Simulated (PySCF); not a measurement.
# formyl fluoride (CHFO): core binding energies at several levels of theory

Aim: compute the core binding energies of formyl fluoride (CHFO) (`O=CF`) at several levels, and see how far they spread and what each costs.

Computed with PySCF 2.14.0, with density-fitted response routines of our own, on a single molecule in the gas phase. Atoms are numbered from 0 throughout.

**Measured values to compare with.**

From Reference energies for non-relativistic core ionization potentials, arXiv:2604.05920, for the gas: F1s binding energy of F2 694.7 eV; O1s binding energy of O0 540.1 eV; C1s binding energy of C1 297.1 eV.

The runs below are set against these values where they give the same quantity.

## 1. The starting structure

4 atoms, charge 0, multiplicity 1; geometry from: GFN2-xTB. The atoms were then displaced at random by about 0.01 Å, so the start is not that level's minimum.

Bonds of the start (Å): O0–C1 1.17, C1–F2 1.33, C1–H3 1.10.

## 2. Geometry optimisation at PBE0-D3(BJ)/def2-SVP

What the job is given:

```
{"job": {"xc": "PBE0", "basis": "def2-SVP", "d3": "d3bj", "grid": 1, "shake": 0.01, "kind": "geom"}, "charge": 0, "multiplicity": 1}
O     -0.864260    -0.879610     0.002820
C     -0.094470     0.000730    -0.007740
F      1.209620    -0.240990    -0.015830
H     -0.212900     1.094500    -0.012260
```

Launch:

```
$ OMP_NUM_THREADS=1 python probes_run.py task.json out
```

This one command runs all jobs of the session in turn.

Standard output:

```text
step   0  E = -213.38633606  max force = 0.019835
step   1  E = -213.38757848  max force = 0.005213
step   2  E = -213.38706248  max force = 0.011785
step   3  E = -213.38754407  max force = 0.003988
step   4  E = -213.38762407  max force = 0.001347
step   5  E = -213.38763108  max force = 0.000593
step   6  E = -213.38763134  max force = 0.000187
optimisation converged
```

Wall time 1.8 s (1 thread of AMD EPYC 9R45, shared host); peak memory 0.27 GiB.

The steps of the relaxation: (the energy doesn't fall at every step)

```csv
step,energy from step 0 (eV),largest force component (eV/Å)
0,0.0000,1.0200
1,-0.0338,0.2681
2,-0.0198,0.6060
3,-0.0329,0.2051
4,-0.0350,0.0693
5,-0.0352,0.0305
6,-0.0352,0.0096
```

Close pairs (by a distance rule), those that changed most:

```csv
bond,before (Å),after (Å),change (Å)
C1–H3,1.100,1.108,+0.008
O0–C1,1.169,1.177,+0.008
C1–F2,1.326,1.329,+0.002
```

The end geometry stands in the next job.

```csv
at the end point,value
point group (found at 0.08 Å tolerance),Cs
"rotational constants (GHz, main isotopes)","92.485, 11.873, 10.522"
dipole moment (D),2.01
```

## 3. Core-electron binding energies: SCAN, X2C

What the job is given:

```
{"job": {"kind": "xps"}, "charge": 0, "multiplicity": 1}
O     -0.860472    -0.890474     0.044042
C     -0.061053    -0.026342     0.031873
F      1.248929    -0.246676     0.010633
H     -0.253469     1.065109     0.036841
```

Level: delta-SCF UKS SCAN, pcX-2 on the ionised atom, pcseg-1 elsewhere, spin-free X2C.

Standard output:

```text
ground state, core basis on atom 0 (O), 78 functions
  cycle   1  E = -213.72790759  |g| = 8.77e-01
  cycle   2  E = -212.96584359  |g| = 2.14e+00
  cycle   3  E = -213.84194142  |g| = 3.43e-01
  cycle   4  E = -213.85977561  |g| = 1.29e-01
  cycle   5  E = -213.86233760  |g| = 1.89e-02
  cycle   6  E = -213.86239586  |g| = 7.54e-03
  cycle   7  E = -213.86240737  |g| = 1.53e-03
  cycle   8  E = -213.86240802  |g| = 1.57e-04
  E(ground) = -213.85898422 Eh
hole in O 1s of atom 0
  cycle   1  E = -193.22261054  |g| = 2.21e+00
  cycle   2  E = -192.59193550  |g| = 2.31e+00
  cycle   3  E = -193.79607843  |g| = 8.14e-01
  cycle   4  E = -193.92176231  |g| = 5.40e-01
  cycle   5  E = -194.01409808  |g| = 1.04e-01
  cycle   6  E = -194.01775267  |g| = 3.25e-02
  cycle   7  E = -194.01816638  |g| = 4.24e-03
  cycle   8  E = -194.01817544  |g| = 9.97e-04
  cycle   9  E = -194.01817549  |g| = 3.13e-04
  E(ion) = -194.01723945 Eh   <S^2> = 0.7661   hole on atom = 1.000   binding energy = 539.921 eV
ground state, core basis on atom 1 (C), 78 functions
  cycle   1  E = -213.84015961  |g| = 8.75e-02
  cycle   2  E = -213.83582797  |g| = 1.65e-01
  cycle   3  E = -213.84079758  |g| = 3.23e-02
  cycle   4  E = -213.84095022  |g| = 1.69e-02
  cycle   5  E = -213.84099425  |g| = 1.75e-03
  cycle   6  E = -213.84099563  |g| = 2.33e-04
  E(ground) = -213.84042983 Eh
hole in C 1s of atom 1
  cycle   1  E = -202.41832971  |g| = 1.49e+00
  cycle   2  E = -201.35352733  |g| = 2.17e+00
  cycle   3  E = -202.60255981  |g| = 9.05e-01
  cycle   4  E = -202.79093178  |g| = 5.90e-01
  cycle   5  E = -202.91101728  |g| = 2.13e-01
  cycle   6  E = -202.92581580  |g| = 3.77e-02
  cycle   7  E = -202.92647493  |g| = 8.38e-03
  cycle   8  E = -202.92662502  |g| = 5.77e-03
  cycle   9  E = -202.92676112  |g| = 4.09e-03
  cycle  10  E = -202.92684741  |g| = 2.11e-03
  cycle  11  E = -202.92686135  |g| = 7.43e-04
  cycle  12  E = -202.92686249  |g| = 2.37e-04
  E(ion) = -202.92632968 Eh   <S^2> = 0.8323   hole on atom = 1.000   binding energy = 296.988 eV
ground state, core basis on atom 2 (F), 78 functions
  cycle   1  E = -213.87730634  |g| = 1.23e-01
  cycle   2  E = -213.87515019  |g| = 1.25e-01
  cycle   3  E = -213.87608760  |g| = 9.64e-02
  cycle   4  E = -213.87768196  |g| = 1.83e-02
  cycle   5  E = -213.87773703  |g| = 1.22e-03
  cycle   6  E = -213.87773697  |g| = 3.23e-04
  E(ground) = -213.87941739 Eh
hole in F 1s of atom 2
  cycle   1  E = -187.47583382  |g| = 2.58e+00
  cycle   2  E = -186.87531605  |g| = 2.46e+00
  cycle   3  E = -187.81107492  |g| = 1.14e+00
  cycle   4  E = -188.19572317  |g| = 6.47e-01
  cycle   5  E = -188.35315644  |g| = 5.15e-02
  cycle   6  E = -188.35396434  |g| = 1.97e-02
  cycle   7  E = -188.35413347  |g| = 3.74e-03
  cycle   8  E = -188.35413922  |g| = 8.50e-04
  cycle   9  E = -188.35413919  |g| = 2.14e-04
  E(ion) = -188.36267910 Eh   <S^2> = 0.7580   hole on atom = 1.000   binding energy = 694.346 eV
```

It took 1.7 s on 1 thread of AMD EPYC 9R45, shared host; peak memory 0.28 GiB.

Binding energies by hole, beside the orbital energy of the ground state; the difference holds orbital relaxation and, for a density functional, its self-interaction error:

```csv
hole,stands for,environment,ΔSCF (eV),−ε (eV),⟨S²⟩,measured (eV)
O1s on O0,O0,carbonyl oxygen,539.92,517.6,0.766,540.10
C1s on C1,C1,carbonyl carbon,296.99,278.5,0.832,297.10
F1s on F2,F2,fluorine bonded to C,694.35,668.0,0.758,694.70
```

Measured: gas; Reference energies for non-relativistic core ionization potentials, arXiv:2604.05920.

## 4. Core holes by ΔSCF: r2SCAN, X2C

The job, as its differences from that of step 3:

```diff
@@ -1,2 +1,2 @@
-{"job": {"kind": "xps"}, "charge": 0, "multiplicity": 1}
+{"job": {"kind": "xps", "xc": "r2SCAN"}, "charge": 0, "multiplicity": 1}
 O     -0.860472    -0.890474     0.044042
```

Method: delta-SCF UKS r2SCAN, pcX-2 on the ionised atom, pcseg-1 elsewhere, spin-free X2C.

Standard output:

```text
ground state, core basis on atom 0 (O), 78 functions
  cycle   1  E = -213.68618076  |g| = 8.73e-01
  cycle   2  E = -212.91023496  |g| = 2.13e+00
  cycle   3  E = -213.80365012  |g| = 3.24e-01
  cycle   4  E = -213.82022891  |g| = 1.24e-01
  cycle   5  E = -213.82266190  |g| = 1.93e-02
  cycle   6  E = -213.82274184  |g| = 5.21e-03
  cycle   7  E = -213.82274752  |g| = 4.43e-04
  E(ground) = -213.82311010 Eh
hole in O 1s of atom 0
  cycle   1  E = -193.19337975  |g| = 2.21e+00
  cycle   2  E = -192.53839711  |g| = 2.33e+00
  cycle   3  E = -193.77536396  |g| = 7.76e-01
  cycle   4  E = -193.88513048  |g| = 5.38e-01
  cycle   5  E = -193.97937283  |g| = 1.03e-01
  cycle   6  E = -193.98285156  |g| = 2.75e-02
  cycle   7  E = -193.98315416  |g| = 2.71e-03
  cycle   8  E = -193.98315763  |g| = 6.11e-04
  cycle   9  E = -193.98315792  |g| = 2.57e-04
  E(ion) = -193.98344255 Eh   <S^2> = 0.7624   hole on atom = 1.000   binding energy = 539.865 eV
ground state, core basis on atom 1 (C), 78 functions
  cycle   1  E = -213.80185832  |g| = 1.01e-01
  cycle   2  E = -213.79564827  |g| = 1.97e-01
  cycle   3  E = -213.80288035  |g| = 3.26e-02
  cycle   4  E = -213.80300720  |g| = 2.15e-02
  cycle   5  E = -213.80308379  |g| = 8.00e-04
  cycle   6  E = -213.80308390  |g| = 1.61e-04
  E(ground) = -213.80298795 Eh
hole in C 1s of atom 1
  cycle   1  E = -202.39082654  |g| = 1.49e+00
  cycle   2  E = -201.33931309  |g| = 2.15e+00
  cycle   3  E = -202.56311148  |g| = 9.11e-01
  cycle   4  E = -202.76041779  |g| = 5.80e-01
  cycle   5  E = -202.87718053  |g| = 2.14e-01
  cycle   6  E = -202.89264881  |g| = 2.98e-02
  cycle   7  E = -202.89306728  |g| = 6.46e-03
  cycle   8  E = -202.89313910  |g| = 3.57e-03
  cycle   9  E = -202.89319450  |g| = 1.40e-03
  cycle  10  E = -202.89320138  |g| = 2.90e-04
  E(ion) = -202.89316420 Eh   <S^2> = 0.7955   hole on atom = 1.000   binding energy = 296.871 eV
ground state, core basis on atom 2 (F), 78 functions
  cycle   1  E = -213.84610537  |g| = 1.28e-01
  cycle   2  E = -213.84519994  |g| = 8.84e-02
  cycle   3  E = -213.84507361  |g| = 9.09e-02
  cycle   4  E = -213.84629688  |g| = 2.36e-02
  cycle   5  E = -213.84640342  |g| = 8.68e-04
  cycle   6  E = -213.84640409  |g| = 1.82e-04
  E(ground) = -213.84619603 Eh
hole in F 1s of atom 2
  cycle   1  E = -187.44549252  |g| = 2.58e+00
  cycle   2  E = -186.80683879  |g| = 2.49e+00
  cycle   3  E = -187.78100625  |g| = 1.16e+00
  cycle   4  E = -188.17585768  |g| = 6.47e-01
  cycle   5  E = -188.33214358  |g| = 4.88e-02
  cycle   6  E = -188.33282004  |g| = 2.38e-02
  cycle   7  E = -188.33305327  |g| = 5.60e-03
  cycle   8  E = -188.33306707  |g| = 7.25e-04
  cycle   9  E = -188.33306769  |g| = 2.95e-04
  E(ion) = -188.33295182 Eh   <S^2> = 0.7574   hole on atom = 1.000   binding energy = 694.251 eV
```

Run time: 1.6 s. Hardware: 1 thread of AMD EPYC 9R45, shared host; peak memory 0.29 GiB.

Binding energies by hole, beside the orbital energy of the ground state; the difference holds orbital relaxation and, for a density functional, its self-interaction error:

```csv
hole,stands for,environment,ΔSCF (eV),−ε (eV),⟨S²⟩,measured (eV)
O1s on O0,O0,carbonyl oxygen,539.86,517.0,0.762,540.10
C1s on C1,C1,carbonyl carbon,296.87,278.0,0.795,297.10
F1s on F2,F2,fluorine bonded to C,694.25,668.2,0.757,694.70
```

Measured: gas; Reference energies for non-relativistic core ionization potentials, arXiv:2604.05920.

## 5. Core holes by ΔSCF: B3LYP, X2C

What the job is given:

```
{"job": {"kind": "xps", "xc": "B3LYP"}, "charge": 0, "multiplicity": 1}
O     -0.860472    -0.890474     0.044042
C     -0.061053    -0.026342     0.031873
F      1.248929    -0.246676     0.010633
H     -0.253469     1.065109     0.036841
```

Method: delta-SCF UKS B3LYP, pcX-2 on the ionised atom, pcseg-1 elsewhere, spin-free X2C.

Standard output:

```text
ground state, core basis on atom 0 (O), 78 functions
  cycle   1  E = -213.77884043  |g| = 9.10e-01
  cycle   2  E = -213.18788709  |g| = 1.98e+00
  cycle   3  E = -213.91783400  |g| = 2.53e-01
  cycle   4  E = -213.92730962  |g| = 1.01e-01
  cycle   5  E = -213.92888623  |g| = 1.12e-02
  cycle   6  E = -213.92891113  |g| = 3.40e-03
  cycle   7  E = -213.92891459  |g| = 5.71e-04
  cycle   8  E = -213.92891386  |g| = 6.02e-05
  E(ground) = -213.92896600 Eh
hole in O 1s of atom 0
  cycle   1  E = -193.30048806  |g| = 2.22e+00
  cycle   2  E = -192.85888547  |g| = 2.23e+00
  cycle   3  E = -193.98039841  |g| = 5.91e-01
  cycle   4  E = -194.02937811  |g| = 4.37e-01
  cycle   5  E = -194.08997682  |g| = 6.98e-02
  cycle   6  E = -194.09160229  |g| = 1.26e-02
  cycle   7  E = -194.09167240  |g| = 1.28e-03
  cycle   8  E = -194.09167388  |g| = 4.11e-04
  E(ion) = -194.09172555 Eh   <S^2> = 0.7586   hole on atom = 1.000   binding energy = 539.799 eV
ground state, core basis on atom 1 (C), 78 functions
  cycle   1  E = -213.90812841  |g| = 7.02e-02
  cycle   2  E = -213.90621955  |g| = 1.17e-01
  cycle   3  E = -213.90865432  |g| = 1.91e-02
  cycle   4  E = -213.90869969  |g| = 1.13e-02
  cycle   5  E = -213.90872011  |g| = 8.76e-04
  cycle   6  E = -213.90872040  |g| = 7.88e-05
  E(ground) = -213.90878690 Eh
hole in C 1s of atom 1
  cycle   1  E = -202.48631558  |g| = 1.49e+00
  cycle   2  E = -201.64872189  |g| = 2.04e+00
  cycle   3  E = -202.77592008  |g| = 7.57e-01
  cycle   4  E = -202.92020421  |g| = 4.22e-01
  cycle   5  E = -202.97829441  |g| = 1.67e-01
  cycle   6  E = -202.98751875  |g| = 1.68e-02
  cycle   7  E = -202.98769534  |g| = 5.17e-03
  cycle   8  E = -202.98775606  |g| = 2.79e-03
  cycle   9  E = -202.98780320  |g| = 1.00e-03
  cycle  10  E = -202.98780802  |g| = 2.55e-04
  E(ion) = -202.98786151 Eh   <S^2> = 0.7792   hole on atom = 1.000   binding energy = 297.174 eV
ground state, core basis on atom 2 (F), 78 functions
  cycle   1  E = -213.95127037  |g| = 8.38e-02
  cycle   2  E = -213.95092427  |g| = 5.94e-02
  cycle   3  E = -213.95107751  |g| = 4.83e-02
  cycle   4  E = -213.95141295  |g| = 1.10e-02
  cycle   5  E = -213.95143394  |g| = 5.08e-04
  cycle   6  E = -213.95143482  |g| = 6.98e-05
  E(ground) = -213.95163912 Eh
hole in F 1s of atom 2
  cycle   1  E = -187.55803873  |g| = 2.60e+00
  cycle   2  E = -187.20241999  |g| = 2.35e+00
  cycle   3  E = -188.10911692  |g| = 9.40e-01
  cycle   4  E = -188.31560535  |g| = 5.96e-01
  cycle   5  E = -188.44542205  |g| = 3.29e-02
  cycle   6  E = -188.44579992  |g| = 1.29e-02
  cycle   7  E = -188.44587339  |g| = 2.58e-03
  cycle   8  E = -188.44587587  |g| = 3.10e-04
  E(ion) = -188.44600116 Eh   <S^2> = 0.7554   hole on atom = 1.000   binding energy = 694.044 eV
```

It took 1.7 s on 1 thread of AMD EPYC 9R45, shared host; peak memory 0.31 GiB.

Binding energies by hole, beside the orbital energy of the ground state; the difference holds orbital relaxation and, for a density functional, its self-interaction error:

```csv
hole,stands for,environment,ΔSCF (eV),−ε (eV),⟨S²⟩,measured (eV)
O1s on O0,O0,carbonyl oxygen,539.80,521.9,0.759,540.10
C1s on C1,C1,carbonyl carbon,297.17,281.9,0.779,297.10
F1s on F2,F2,fluorine bonded to C,694.04,673.5,0.755,694.70
```

Measured: gas; Reference energies for non-relativistic core ionization potentials, arXiv:2604.05920.

## 6. X-ray photoelectron lines: PBE0, X2C

What the job is given:

```
{"job": {"kind": "xps", "xc": "PBE0"}, "charge": 0, "multiplicity": 1}
O     -0.860472    -0.890474     0.044042
C     -0.061053    -0.026342     0.031873
F      1.248929    -0.246676     0.010633
H     -0.253469     1.065109     0.036841
```

Level: delta-SCF UKS PBE0, pcX-2 on the ionised atom, pcseg-1 elsewhere, spin-free X2C.

Standard output:

```text
ground state, core basis on atom 0 (O), 78 functions
  cycle   1  E = -213.56901759  |g| = 8.54e-01
  cycle   2  E = -213.13095750  |g| = 1.75e+00
  cycle   3  E = -213.69768102  |g| = 2.05e-01
  cycle   4  E = -213.70390948  |g| = 7.91e-02
  cycle   5  E = -213.70488725  |g| = 8.15e-03
  cycle   6  E = -213.70489958  |g| = 2.02e-03
  cycle   7  E = -213.70489995  |g| = 5.01e-04
  cycle   8  E = -213.70490006  |g| = 4.79e-05
  E(ground) = -213.70491344 Eh
hole in O 1s of atom 0
  cycle   1  E = -193.09413861  |g| = 2.22e+00
  cycle   2  E = -192.79251852  |g| = 2.10e+00
  cycle   3  E = -193.79873939  |g| = 5.30e-01
  cycle   4  E = -193.84334624  |g| = 3.68e-01
  cycle   5  E = -193.88659671  |g| = 6.08e-02
  cycle   6  E = -193.88783188  |g| = 8.94e-03
  cycle   7  E = -193.88787098  |g| = 1.38e-03
  cycle   8  E = -193.88787292  |g| = 4.64e-04
  E(ion) = -193.88788615 Eh   <S^2> = 0.7602   hole on atom = 1.000   binding energy = 539.249 eV
ground state, core basis on atom 1 (C), 78 functions
  cycle   1  E = -213.68395434  |g| = 8.59e-02
  cycle   2  E = -213.68191081  |g| = 1.23e-01
  cycle   3  E = -213.68457687  |g| = 2.52e-02
  cycle   4  E = -213.68467687  |g| = 1.05e-02
  cycle   5  E = -213.68469401  |g| = 3.51e-04
  E(ground) = -213.68471773 Eh
hole in C 1s of atom 1
  cycle   1  E = -202.28646210  |g| = 1.49e+00
  cycle   2  E = -201.61603102  |g| = 1.91e+00
  cycle   3  E = -202.60301071  |g| = 7.07e-01
  cycle   4  E = -202.73782530  |g| = 3.59e-01
  cycle   5  E = -202.77984781  |g| = 1.43e-01
  cycle   6  E = -202.78670794  |g| = 1.45e-02
  cycle   7  E = -202.78691667  |g| = 6.21e-03
  cycle   8  E = -202.78704339  |g| = 3.76e-03
  cycle   9  E = -202.78714437  |g| = 1.25e-03
  cycle  10  E = -202.78715085  |g| = 3.38e-04
  E(ion) = -202.78716512 Eh   <S^2> = 0.7970   hole on atom = 1.000   binding energy = 296.538 eV
ground state, core basis on atom 2 (F), 78 functions
  cycle   1  E = -213.72756824  |g| = 1.11e-01
  cycle   2  E = -213.72729810  |g| = 5.52e-02
  cycle   3  E = -213.72723071  |g| = 5.84e-02
  cycle   4  E = -213.72773294  |g| = 9.16e-03
  cycle   5  E = -213.72774702  |g| = 5.57e-04
  cycle   6  E = -213.72774732  |g| = 8.15e-05
  E(ground) = -213.72795654 Eh
hole in F 1s of atom 2
  cycle   1  E = -187.35317204  |g| = 2.60e+00
  cycle   2  E = -187.15179072  |g| = 2.22e+00
  cycle   3  E = -187.97604310  |g| = 8.44e-01
  cycle   4  E = -188.13839370  |g| = 5.37e-01
  cycle   5  E = -188.24370011  |g| = 2.90e-02
  cycle   6  E = -188.24401736  |g| = 9.54e-03
  cycle   7  E = -188.24405869  |g| = 1.89e-03
  cycle   8  E = -188.24406078  |g| = 3.73e-04
  E(ion) = -188.24419600 Eh   <S^2> = 0.7561   hole on atom = 1.000   binding energy = 693.448 eV
```

It took 1.6 s on 1 thread of AMD EPYC 9R45, shared host; peak memory 0.31 GiB.

The holes in one table. −ε is the ground-state orbital energy:

```csv
hole,stands for,environment,ΔSCF (eV),−ε (eV),⟨S²⟩,measured (eV)
O1s on O0,O0,carbonyl oxygen,539.25,524.0,0.760,540.10
C1s on C1,C1,carbonyl carbon,296.54,283.2,0.797,297.10
F1s on F2,F2,fluorine bonded to C,693.45,675.9,0.756,694.70
```

Measured: gas; Reference energies for non-relativistic core ionization potentials, arXiv:2604.05920.

## 7. Core-electron binding energies: PBE, X2C

What the job is given:

```
{"job": {"kind": "xps", "xc": "PBE"}, "charge": 0, "multiplicity": 1}
O     -0.860472    -0.890474     0.044042
C     -0.061053    -0.026342     0.031873
F      1.248929    -0.246676     0.010633
H     -0.253469     1.065109     0.036841
```

With the program's defaults for keys left out, this is: delta-SCF UKS PBE, pcX-2 on the ionised atom, pcseg-1 elsewhere, spin-free X2C.

Standard output:

```text
ground state, core basis on atom 0 (O), 78 functions
  cycle   1  E = -213.56652808  |g| = 9.09e-01
  cycle   2  E = -212.45685694  |g| = 2.47e+00
  cycle   3  E = -213.68554726  |g| = 4.00e-01
  cycle   4  E = -213.70971825  |g| = 1.70e-01
  cycle   5  E = -213.71424794  |g| = 2.91e-02
  cycle   6  E = -213.71443958  |g| = 7.43e-03
  cycle   7  E = -213.71445233  |g| = 5.31e-04
  cycle   8  E = -213.71445191  |g| = 1.49e-04
  E(ground) = -213.71447460 Eh
hole in O 1s of atom 0
  cycle   1  E = -193.11620409  |g| = 2.24e+00
  cycle   2  E = -192.09792698  |g| = 2.61e+00
  cycle   3  E = -193.61261069  |g| = 9.23e-01
  cycle   4  E = -193.76092890  |g| = 6.69e-01
  cycle   5  E = -193.90324307  |g| = 1.25e-01
  cycle   6  E = -193.90801042  |g| = 4.71e-02
  cycle   7  E = -193.90887135  |g| = 7.26e-03
  cycle   8  E = -193.90889161  |g| = 5.82e-04
  cycle   9  E = -193.90889120  |g| = 1.18e-04
  E(ion) = -193.90891441 Eh   <S^2> = 0.7583   hole on atom = 1.000   binding energy = 538.937 eV
ground state, core basis on atom 1 (C), 78 functions
  cycle   1  E = -213.69298033  |g| = 1.01e-01
  cycle   2  E = -213.68665627  |g| = 1.96e-01
  cycle   3  E = -213.69345229  |g| = 4.97e-02
  cycle   4  E = -213.69377486  |g| = 2.96e-02
  cycle   5  E = -213.69392226  |g| = 1.57e-03
  cycle   6  E = -213.69392191  |g| = 2.72e-04
  E(ground) = -213.69395927 Eh
hole in C 1s of atom 1
  cycle   1  E = -202.32061944  |g| = 1.50e+00
  cycle   2  E = -200.92233975  |g| = 2.39e+00
  cycle   3  E = -202.41683382  |g| = 1.01e+00
  cycle   4  E = -202.62177179  |g| = 7.22e-01
  cycle   5  E = -202.80273934  |g| = 2.52e-01
  cycle   6  E = -202.82321509  |g| = 4.48e-02
  cycle   7  E = -202.82395523  |g| = 4.89e-03
  cycle   8  E = -202.82397093  |g| = 1.12e-03
  cycle   9  E = -202.82397358  |g| = 5.98e-04
  cycle  10  E = -202.82397390  |g| = 1.14e-04
  E(ion) = -202.82400191 Eh   <S^2> = 0.7706   hole on atom = 1.000   binding energy = 295.787 eV
ground state, core basis on atom 2 (F), 78 functions
  cycle   1  E = -213.73646964  |g| = 1.39e-01
  cycle   2  E = -213.73529827  |g| = 9.65e-02
  cycle   3  E = -213.73427969  |g| = 1.23e-01
  cycle   4  E = -213.73654280  |g| = 3.14e-02
  cycle   5  E = -213.73672605  |g| = 8.47e-04
  cycle   6  E = -213.73672594  |g| = 1.43e-04
  E(ground) = -213.73699219 Eh
hole in F 1s of atom 2
  cycle   1  E = -187.36996626  |g| = 2.62e+00
  cycle   2  E = -186.36582785  |g| = 2.76e+00
  cycle   3  E = -187.52576486  |g| = 1.33e+00
  cycle   4  E = -188.05369290  |g| = 7.55e-01
  cycle   5  E = -188.26331495  |g| = 6.22e-02
  cycle   6  E = -188.26400897  |g| = 4.06e-02
  cycle   7  E = -188.26465950  |g| = 1.09e-02
  cycle   8  E = -188.26470593  |g| = 1.90e-03
  cycle   9  E = -188.26470694  |g| = 1.39e-04
  E(ion) = -188.26486796 Eh   <S^2> = 0.7549   hole on atom = 1.000   binding energy = 693.132 eV
```

Run time: 1.1 s. Hardware: 1 thread of AMD EPYC 9R45, shared host; peak memory 0.31 GiB.

Binding energies by hole, beside the orbital energy of the ground state; the difference holds orbital relaxation and, for a density functional, its self-interaction error:

```csv
hole,stands for,environment,ΔSCF (eV),−ε (eV),⟨S²⟩,measured (eV)
O1s on O0,O0,carbonyl oxygen,538.94,511.5,0.758,540.10
C1s on C1,C1,carbonyl carbon,295.79,273.6,0.771,297.10
F1s on F2,F2,fluorine bonded to C,693.13,661.8,0.755,694.70
```

Measured: gas; Reference energies for non-relativistic core ionization potentials, arXiv:2604.05920.

(Part 1 of 3 ends here.)
